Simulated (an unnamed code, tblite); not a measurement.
Chalcopyrite AgGaSe2, band gap

Reference value: 1.83 eV (measured, temperature not stated, not corrected to a static lattice, direct or pseudo-direct at Γ; as tabulated in Ghosh et al. (2024), arXiv:2401.16805).

```csv
level (code),value (eV),cell (Å³/atom)
GFN1-xTB (tblite),0.45,24.57
r²SCAN+SOC (unnamed code),(withheld),24.42
HSE06+SOC (unnamed code),1.52,24.42
```

Some entries are withheld; supply them.


- r²SCAN+SOC (unnamed code), value (eV): 0.97

Differences against the reference: GFN1-xTB -1.38 eV, r²SCAN+SOC -0.86 eV, HSE06+SOC -0.31 eV.

Leaving aside GFN1-xTB, which was fitted mainly to molecules and is run at its own cell: Closest of these to the reference: HSE06+SOC (-0.31 eV). r²SCAN+SOC (-0.86 eV) lies farthest from it. Of these only HSE06+SOC lands within 0.5 eV.

Semilocal Kohn–Sham gaps run low as a rule, and all computed values are for a static lattice, while measured ones hold electron–phonon shifts unless said otherwise. Spin–orbit coupling is included only where a level's name says +SOC; with heavier elements it mostly lowers gaps and can invert bands.  GFN1-xTB: the gap is read on the k mesh or supercell of the run alone and can be too large. GFN1-xTB: the method was fitted mainly to molecules. Values are at the measured cell; GFN1-xTB at the level's own equilibrium cell. Cutoffs and k meshes differ between the levels. The unnamed code's density-functional and Hartree–Fock values are scalar-relativistic unless marked +SOC, with PAW data made under PBE.

Differences are worked out from the printed values.
